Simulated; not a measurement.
**Nb: computed property card**

Nb:
Space group Im-3m (No. 229); a = 3.270 Å, b = 3.270 Å, c = 3.270 Å, α = 90.00°, β = 90.00°, γ = 90.00°

| atom | site | symmetry | x | y | z |
|---|---|---|---|---|---|
| Nb | 2a | m-3m | 0.0000 | 0.0000 | 0.0000 |
(The calculation used a cell of 1 atom; values per cell refer to that cell.)

Space group Im-3m (No. 229), bcc (W type); conventional cell a = 3.2701 Å, b = 3.2701 Å, c = 3.2701 Å, α = 90.00°, β = 90.00°, γ = 90.00°.

Method: plane-wave PAW PBEsol. Structure relaxed to zero pressure with the same functional. Other levels are named where they apply.

**Cell and energy**

```yaml
volume_per_atom: 17.48 Å³
density: 8.82 g/cm³
```

**Electronic structure**

```yaml
electronic_character: metallic (no gap)
Density of states at the Fermi level: 1.4 states/eV per atom (mean over ±0.08 eV)
Gap with spin–orbit coupling: none (metallic)
```

**Mechanics**

```yaml
Bulk modulus (Birch–Murnaghan fit): 181 GPa
Pressure derivative B′: 3.8
Elastic constants (relaxed ions, GPa): C11 = 265, C12 = 142, C44 = 15.7
mechanical_stability: stable (all eigenvalues of C positive)
hill_bulk_and_shear_moduli: 183 and 28.2 GPa
Young's modulus: 80.6 GPa
Poisson's ratio: 0.43
debye_temperature_from_the_elastic_constants: 233 K
```

Measured values beside these (the calculation is for a static lattice, so differences also hold thermal and zero-point effects unless the basis says static lattice):

| quantity | measured | PBEsol | basis and source |
|---|---|---|---|
| a (Å) | 3.294 | 3.270 | static lattice; 0 K; static lattice: zero-point anharmonic expansion removed; as given in Daniel Mejia-Rodriguez, S. B. Trickey, Physical review. B. (2018), arXiv:1807.09216 |
| B₀ (GPa) | 173 | 181 | static lattice; 0 K; 0 K value with the zero-point phonon effect removed; as given in Daniel Mejia-Rodriguez, S. B. Trickey, Physical review. B. (2018), arXiv:1807.09216 |
| C11 (GPa) | 253 | 265 | 0 K or low temperature; 4 K; as given in Rui Wang, Xiaoxiao Ma, Linfeng Zhang et al., Physical Review Materials (2022), arXiv:2209.12322 |
| C12 (GPa) | 133 | 142 | 0 K or low temperature; 4 K; as given in Rui Wang, Xiaoxiao Ma, Linfeng Zhang et al., Physical Review Materials (2022), arXiv:2209.12322 |
| C44 (GPa) | 30.8 | 15.7 | 0 K or low temperature; 4 K; as given in Rui Wang, Xiaoxiao Ma, Linfeng Zhang et al., Physical Review Materials (2022), arXiv:2209.12322 |

Symmetry was held in the PBEsol relaxation. The run is not spin-polarised. As this level gives no gap, shear constants depend on the k-mesh and smearing (Fermi–Dirac, 0.1 eV here). On the denser mesh and wider smearing of the elastic run this cell carries a stress of 0.5 GPa. Scalar-relativistic: spin–orbit coupling is off unless named, which matters more the heavier the elements.

Potentials: the earlier of the program's two PAW sets. The files were generated under PBE; for other functionals the program regenerates the frozen cores, and for LDA and PBEsol the local potential too.
